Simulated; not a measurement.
Data:

GaSb:
```yaml
crystal:
  lattice:
    - [0.00000, 3.10690, 3.10690]
    - [3.10690, 0.00000, 3.10690]
    - [3.10690, 3.10690, 0.00000]
  atoms:
    - { symbol: Ga, position: [0.00000, 0.00000, 0.00000] }
    - { symbol: Sb, position: [0.25000, 0.25000, 0.25000] }
```

This is the PBE-relaxed structure.

Problem. All from DFT-PBE with PAW potentials, unless another level is named. Predict the electronic character.

Solution. no gap, with almost no states at the Fermi level (zero-gap or semimetallic).

Problem. Next, the formation energy from the elements (no fitted shifts)?

Solution. -0.17 eV/atom.

Space group F-43m (zinc blende). The cell was relaxed with PBE under the symmetry of its start. The measured gap is 0.84 eV (E0, Γ; static lattice; as given in arXiv:2302.06325), which this level misses. The references are the lowest solids computed at this level, not always the standard phases. Spin–orbit coupling is left out wherever it is not named.

Potentials: the later of the program's two PAW sets.
